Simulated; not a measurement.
We consider chalcopyrite AgAlS2, described by dielectric-dependent PBE hybrid (plane waves, PAW).

Numerical settings: plane-wave cutoff 460 eV, 6×6×6 k mesh, Fermi–Dirac smearing 0.01 eV, no spin polarisation, scalar-relativistic PAW data made under PBE.

Cell (measured lattice):

AgAlS2 has the tetragonal space group I-42d (No. 122), the chalcopyrite structure, Pearson symbol tI16. Lattice parameters: a = b = 5.7200 Å, c = 10.1300 Å, α = β = γ = 90.00°. Al on 4b sees 4 S at 2.263 Å (tetrahedral). Ag on 4a has 4 S at 2.522 Å (tetrahedral). S on 8d is coordinated by 2 Al at 2.263 Å and 2 Ag at 2.522 Å (tetrahedral). (Neighbours: up to the widest gap in distance over summed covalent radii, below 1.35, at either atom; cation-cation and far metal-metal contacts left out.)
(The calculation used a cell of 8 atoms; values per cell refer to that cell.)

Problem. Give the computed band gap.

Solution. 
* **band gap**: 3.18 eV (on the SCF k mesh)

Measured, for comparison: band gap 3.6 eV (temperature not stated, no zero-point or thermal correction, direct or pseudo-direct at Γ; as tabulated in Ghosh et al. (2024), arXiv:2401.16805).

Note: cell and atoms aren't relaxed at this level (largest force component 0.37 eV/Å, pressure 2.0 GPa).

Spin–orbit coupling is not included.

Computed values are for the static lattice.

Cost on a shared machine: very roughly 15 core-minutes.

The program is a code for electronic structure.
